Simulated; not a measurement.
**H2Cl (doublet): one geometry, many settings at distance H1–H2 along a hydrogen transfer = 0.790 Å**

What do other methods and options give for H2Cl (doublet) at this geometry, and how long do they take?

Method: the settings change from run to run; program: unnamed code, Gaussian basis.

7 further runs of the same task are left out: 6 that didn't finish, 1 set aside as unsound or not needed.

**1. The geometry**

The geometry derives from fragments relaxed apart (PBE0/def2-TZVP) and kept rigid, so it is no stationary point. A hydrogen atom is moved between rigid fragments.

3 atoms, charge 0, spin multiplicity 2.

Atoms are counted from 1 here; the program's logs count them from 0.

Bond lengths: H1–H2 0.790 Å, H2–Cl3 1.621 Å. Angles: H1–H2–Cl3 180.0°.

As a file:

| atom | x (Å) | y (Å) | z (Å) |
| --- | --- | --- | --- |
| H1 | 0.0000 | 0.0000 | -1.0670 |
| H2 | 0.0000 | 0.0000 | -0.2770 |
| Cl3 | 0.0000 | 0.0000 | 1.3440 |

**2. CCSDT(Q)/B on UHF/cc-pVDZ**

File in.yaml:

```yaml
crystal:
  periodic: [false, false, false]
  atoms:
    - {symbol: H, position_ang: [0.000000, 0.000000, -1.067000]}
    - {symbol: H, position_ang: [0.000000, 0.000000, -0.277000]}
    - {symbol: Cl, position_ang: [0.000000, 0.000000, 1.344000]}
basis:
  gaussian: {orbitals: cc-pVDZ}
magnetization: {spin_polarized: true, initial_magnetization: 1}
correlation: {method: ccsdt_q_b, electrons: valence}
scf: {lower_state_search: off}
```

On the command line:

```
$ dft run in.yaml --threads 1 --pin off --events-out ev --progress --plain --max-ram 2393MiB
```

Output:

```text
Functional definition: HF
  name "HF"
  cite "Fock, Z. Phys. 61, 126 (1930) doi:10.1007/BF01340294"
  parent pbe
  exchange = exact_x
  correlation = 0
these checks for a lower state are left out or cut short: stability, starts, cluster_reference, orbital_swaps, neighbouring_geometries, increment
470 factors; integrals over basis functions are off by at most 2.7e-7 eV
mean field evaluation 1: about -12532.0674 eV, gradient 7.8e0 eV
mean field evaluation 2: about -12532.0678 eV, gradient 7.8e0 eV
mean field evaluation 4: about -12532.7712 eV, gradient 1.4e0 eV
mean field evaluation 8: about -12532.8074 eV, gradient 1.6e-3 eV
mean field -12532.80743382 eV, -460.5721781508 hartree, gradient 2.0e-6 eV, S^2 0.776212; 0 other end points of the search recorded, 0 dependent functions left out
5 core orbitals not correlated: weight in the atoms' cores, before any rotation towards them, 1.000 or more for the frozen orbitals, at most 0.000 for the correlated occupied ones
reference -12532.80743382 eV, -460.5721781508 hartree; 5, 4 occupied and 18, 19 virtual orbitals, 470 factors
second order -4.02774856 eV of doubles, -0.00000000 eV of singles
cycle   1  -4.50803491 eV  change   -4.8e-1 eV  update   4.9e-2
cycle   2  -4.71799468 eV  change   -2.1e-1 eV  update   2.0e-2
cycle   3  -4.74950112 eV  change   -3.2e-2 eV  update   8.1e-3
cycle   4  -4.74931745 eV  change    1.8e-4 eV  update   3.5e-3
cycle   5  -4.74940109 eV  change   -8.4e-5 eV  update   1.3e-3
cycle   6  -4.74955993 eV  change   -1.6e-4 eV  update   5.8e-4
cycle   7  -4.74953515 eV  change    2.5e-5 eV  update   2.6e-4
cycle   8  -4.74952636 eV  change    8.8e-6 eV  update   8.4e-5
cycle   9  -4.74950069 eV  change    2.6e-5 eV  update   2.6e-5
cycle  10  -4.74949850 eV  change    2.2e-6 eV  update   8.8e-6
cycle  11  -4.74949957 eV  change   -1.1e-6 eV  update   3.5e-6
cycle  12  -4.74949812 eV  change    1.5e-6 eV  update   1.2e-6
cycle  13  -4.74949795 eV  change    1.7e-7 eV  update   4.2e-7
perturbative correction -0.00564420 eV, -0.0002074206 hartree
Total energy: -12537.56257596 eV, -460.7469264015 hartree
Checks for a lower state left out: stability, starts, cluster_reference, orbital_swaps, neighbouring_geometries, increment
```

Run time: 4.4 s. Hardware: 1 thread of Intel Xeon Platinum 8488C, shared host.

From the report: ⟨S²⟩ of the determinant 0.776 (pure doublet: 0.75); correlation -4.7551 eV; T1 0.012; largest double amplitude 0.06.

**3. NEVPT4(SD)(7,4)/6-31G**

File in.yaml:

```yaml
crystal:
  periodic: [false, false, false]
  atoms:
    - {symbol: H, position_ang: [0.000000, 0.000000, -1.067000]}
    - {symbol: H, position_ang: [0.000000, 0.000000, -0.277000]}
    - {symbol: Cl, position_ang: [0.000000, 0.000000, 1.344000]}
basis:
  gaussian: {orbitals: 6-31G, point_charges: [{charge: 0.50, position_ang: [4.666, -0.235, -0.497]}]}
magnetization: {spin_polarized: false, initial_magnetization: 1}
correlation: {method: fic_nevpt4_sd, electrons: outside_noble_gas, active_space: {window: {electrons: 7, orbitals: 4}}}
```

The command is unchanged.

Output:

```text
Functional definition: HF
  name "HF"
  cite "Fock, Z. Phys. 61, 126 (1930) doi:10.1007/BF01340294"
  parent pbe
  exchange = exact_x
  correlation = 0
204 factors; integrals over basis functions are off by at most 9.8e-4 eV
mean field evaluation 1: about -12530.9822 eV, gradient 8.6e0 eV
mean field evaluation 2: about -12530.9835 eV, gradient 8.6e0 eV
mean field evaluation 4: about -12531.6667 eV, gradient 1.3e0 eV
mean field evaluation 8: about -12531.7288 eV, gradient 9.0e-5 eV
mean field evaluation 16: about -12531.6475 eV, gradient 1.3e0 eV
mean field evaluation 32: about -12531.0235 eV, gradient 1.2e0 eV
mean field -12531.72883845 eV, -460.5325405022 hartree, gradient 2.4e-6 eV, S^2 0.750000; 7 other end points of the search recorded, 0 dependent functions left out
reference -12531.72883845 eV, -460.5325405022 hartree; 10, 9 occupied and 7, 8 virtual orbitals, 204 factors
state -12531.72883845 eV, -460.5325405022 hartree
state -12531.72883845 eV, -460.5325405022 hartree; corrected -12533.43596551 eV, -460.5952762645 hartree
WARN: 3 active orbitals are nearly empty or full. The corrections depend on them more than the energy does, and are more stable in an active space without them
Total energy: -12533.43596551 eV, -460.5952762645 hartree
```

Run time: 0.33 s. Hardware: 1 thread of Intel Xeon Platinum 8488C, shared host.

From the report: 4 determinants; active occupations 2.00, 2.00, 2.00, 1.00. The report marks this result as in doubt.

**4. NEVPT4(SD)(5,6)/6-31G**

File in.yaml:

```yaml
crystal:
  periodic: [false, false, false]
  atoms:
    - {symbol: H, position_ang: [0.000000, 0.000000, -1.067000]}
    - {symbol: H, position_ang: [0.000000, 0.000000, -0.277000]}
    - {symbol: Cl, position_ang: [0.000000, 0.000000, 1.344000]}
basis:
  gaussian: {orbitals: 6-31G}
magnetization: {spin_polarized: false, initial_magnetization: 1}
correlation: {method: fic_nevpt4_sd, electrons: outside_noble_gas, active_space: {window: {electrons: 5, orbitals: 6}, states: [{multiplicity: 2, weights: [1, 0.5]}, {multiplicity: 4, weights: [1]}], root: 0}}
scf: {lower_state_search: light}
```

Launched as before.

Output:

```text
Functional definition: HF
  name "HF"
  cite "Fock, Z. Phys. 61, 126 (1930) doi:10.1007/BF01340294"
  parent pbe
  exchange = exact_x
  correlation = 0
314 factors; integrals over basis functions are off by at most 1.3e-7 eV
mean field evaluation 1: about -12530.9818 eV, gradient 8.7e0 eV
mean field evaluation 2: about -12530.9831 eV, gradient 8.7e0 eV
mean field evaluation 4: about -12531.6662 eV, gradient 1.3e0 eV
mean field evaluation 8: about -12531.7285 eV, gradient 7.0e-5 eV
mean field evaluation 16: about -12530.8125 eV, gradient 3.8e-4 eV
mean field evaluation 32: about -12530.8125 eV, gradient 8.5e-5 eV
mean field -12531.72845730 eV, -460.5325264951 hartree, gradient 1.5e-6 eV, S^2 0.750000; 7 other end points of the search recorded, 0 dependent functions left out
reference -12531.72845730 eV, -460.5325264951 hartree; 10, 9 occupied and 7, 8 virtual orbitals, 314 factors
state -12532.47958807 eV, -460.5601300417 hartree
state -12531.45275078 eV, -460.5223944674 hartree
state -12532.47958807 eV, -460.5601300417 hartree; corrected -12533.51427193 eV, -460.5981539725 hartree
state -12531.45275078 eV, -460.5223944674 hartree; corrected -12532.30900483 eV, -460.5538612235 hartree
state -12521.42211486 eV, -460.1537753965 hartree
state -12521.42211486 eV, -460.1537753965 hartree; corrected -12522.35009793 eV, -460.1878781451 hartree
Total energy: -12533.51427193 eV, -460.5981539725 hartree
```

Run time: 2.7 s. Hardware: 1 thread of Intel Xeon Platinum 8488C, shared host.

From the report: 150 determinants; active occupations (of the averaged states) 1.91, 1.40, 1.27, 0.41, 0.01, 0.01.

**5. CASSCF(1,9)/aug-cc-pVDZ**

File in.yaml:

```yaml
crystal:
  periodic: [false, false, false]
  atoms:
    - {symbol: H, position_ang: [0.000000, 0.000000, -1.067000]}
    - {symbol: H, position_ang: [0.000000, 0.000000, -0.277000]}
    - {symbol: Cl, position_ang: [0.000000, 0.000000, 1.344000]}
basis:
  gaussian: {orbitals: aug-cc-pVDZ}
magnetization: {spin_polarized: false, initial_magnetization: 1}
hamiltonian: {pseudopotentials: {relativity: scalar}}
correlation: {active_space: {window: {electrons: 1, orbitals: 9}, states: [{multiplicity: 2, weights: [1, 1, 1, 1]}]}}
```

Launched as before.

Output:

```text
Functional definition: HF
  name "HF"
  cite "Fock, Z. Phys. 61, 126 (1930) doi:10.1007/BF01340294"
  parent pbe
  exchange = exact_x
  correlation = 0
718 factors; integrals over basis functions are off by at most 2.1e-7 eV
mean field evaluation 1: about -12565.8999 eV, gradient 7.9e0 eV
mean field evaluation 2: about -12565.9001 eV, gradient 7.9e0 eV
mean field evaluation 4: about -12566.4374 eV, gradient 1.2e0 eV
mean field evaluation 8: about -12566.4887 eV, gradient 5.7e-3 eV
mean field evaluation 16: about -12565.5611 eV, gradient 4.9e-4 eV
mean field evaluation 32: about -12565.5611 eV, gradient 4.2e-4 eV
mean field -12566.48866334 eV, -461.8099405058 hartree, gradient 7.3e-6 eV, S^2 0.750000; 7 other end points of the search recorded, 0 dependent functions left out
reference -12566.48866334 eV, -461.8099405058 hartree; 10, 9 occupied and 35, 36 virtual orbitals, 718 factors
state -12566.06186316 eV, -461.7942558884 hartree
state -12557.23737567 eV, -461.4699619548 hartree
state -12556.79479574 eV, -461.4536974423 hartree
state -12555.71428163 eV, -461.4139892812 hartree
Total energy: -12558.95207905 eV, -461.5329761417 hartree
Relativity: scalar
```

Run time: 3.8 s. Hardware: 1 thread of Intel Xeon Platinum 8488C, shared host.

From the report: 9 determinants; active occupations (of the averaged states) 0.25, 0.25, 0.25, 0.25, 0.00, 0.00, 0.00, 0.00, 0.00.

**6. CCSDT(Q)/B on UHF/6-31G***

File in.yaml:

```yaml
crystal:
  periodic: [false, false, false]
  atoms:
    - {symbol: H, position_ang: [0.000000, 0.000000, -1.067000]}
    - {symbol: H, position_ang: [0.000000, 0.000000, -0.277000]}
    - {symbol: Cl, position_ang: [0.000000, 0.000000, 1.344000]}
basis:
  gaussian: {orbitals: "6-31G*"}
magnetization: {spin_polarized: true, initial_magnetization: 1}
correlation: {method: ccsdt_q_b, electrons: outside_noble_gas}
accuracy: high
output: {forces: true}
```

Same command.

Output:

```text
Functional definition: HF
  name "HF"
  cite "Fock, Z. Phys. 61, 126 (1930) doi:10.1007/BF01340294"
  parent pbe
  exchange = exact_x
  correlation = 0
386 factors; integrals over basis functions are off by at most 3.3e-9 eV
mean field evaluation 1: about -12531.2454 eV, gradient 8.2e0 eV
mean field evaluation 2: about -12531.2572 eV, gradient 8.3e0 eV
mean field evaluation 4: about -12532.0325 eV, gradient 1.5e0 eV
mean field evaluation 8: about -12532.0786 eV, gradient 1.8e-3 eV
mean field evaluation 16: about -12532.0195 eV, gradient 1.5e0 eV
mean field evaluation 32: about -12531.1125 eV, gradient 8.3e-1 eV
mean field evaluation 64: about -12531.0411 eV, gradient 1.3e-3 eV
mean field evaluation 96: about -12531.0411 eV, gradient 2.9e-3 eV
mean field evaluation 128: about -12531.0292 eV, gradient 1.0e0 eV
mean field -12532.07857524 eV, -460.5453930919 hartree, gradient 9.3e-8 eV, S^2 0.776664; 9 other end points of the search recorded, 0 dependent functions left out
determinant -12532.07857524 eV, -460.5453930919 hartree, with singles and doubles -12536.23723280 eV, -460.6982209385 hartree
determinant -12531.04106845 eV, -460.5072654209 hartree, with singles and doubles -12535.08982633 eV, -460.6560545284 hartree
5 core orbitals not correlated: weight in the atoms' cores, before any rotation towards them, 1.000 or more for the frozen orbitals, at most 0.000 for the correlated occupied ones
reference -12532.07857524 eV, -460.5453930919 hartree; 5, 4 occupied and 13, 14 virtual orbitals, 386 factors
second order -3.52740554 eV of doubles, -0.00000000 eV of singles
cycle   1  -3.98232568 eV  change   -4.5e-1 eV  update   4.9e-2
cycle   2  -4.19676061 eV  change   -2.1e-1 eV  update   2.0e-2
cycle   3  -4.23076845 eV  change   -3.4e-2 eV  update   8.6e-3
cycle   4  -4.22936393 eV  change    1.4e-3 eV  update   3.9e-3
cycle   5  -4.22990753 eV  change   -5.4e-4 eV  update   1.4e-3
cycle   6  -4.23006149 eV  change   -1.5e-4 eV  update   6.1e-4
cycle   7  -4.23006452 eV  change   -3.0e-6 eV  update   2.3e-4
cycle   8  -4.23005451 eV  change    1.0e-5 eV  update   7.3e-5
cycle   9  -4.23001315 eV  change    4.1e-5 eV  update   2.2e-5
cycle  10  -4.23001489 eV  change   -1.7e-6 eV  update   6.9e-6
cycle  11  -4.23001634 eV  change   -1.5e-6 eV  update   2.7e-6
cycle  12  -4.23001501 eV  change    1.3e-6 eV  update   6.7e-7
cycle  13  -4.23001445 eV  change    5.6e-7 eV  update   2.5e-7
cycle  14  -4.23001424 eV  change    2.1e-7 eV  update   7.7e-8
cycle  15  -4.23001423 eV  change    1.3e-8 eV  update   2.9e-8
cycle  16  -4.23001423 eV  change   -1.8e-9 eV  update   1.5e-8
cycle  17  -4.23001423 eV  change    3.8e-9 eV  update   1.3e-8
cycle  18  -4.23001423 eV  change  -9.4e-10 eV  update   4.2e-9
cycle  19  -4.23001423 eV  change   -1.0e-9 eV  update   1.2e-9
cycle  20  -4.23001423 eV  change  -1.4e-10 eV  update  4.2e-10
perturbative correction -0.00313699 eV, -0.0001152821 hartree
the calculation of the forces begins
Total energy: -12536.31172645 eV, -460.7009585297 hartree
Atom 0 at     0.000000     0.000000    -1.067000 Å, force    -0.000000    -0.000000    -0.458073 eV/Å
Atom 1 at     0.000000     0.000000    -0.277000 Å, force    -0.000000    -0.000000    -0.835784 eV/Å
Atom 2 at     0.000000     0.000000     1.344000 Å, force     0.000000     0.000000     1.293857 eV/Å
Dipole moment:     0.000000     0.000000    -0.224286 e Å
```

Run time: 16 s. Hardware: 1 thread of Intel Xeon Platinum 8488C, shared host.

From the report: ⟨S²⟩ of the determinant 0.777 (pure doublet: 0.75); correlation -4.2332 eV; T1 0.012; largest double amplitude 0.07.

(Continued in part 2 of 2.)
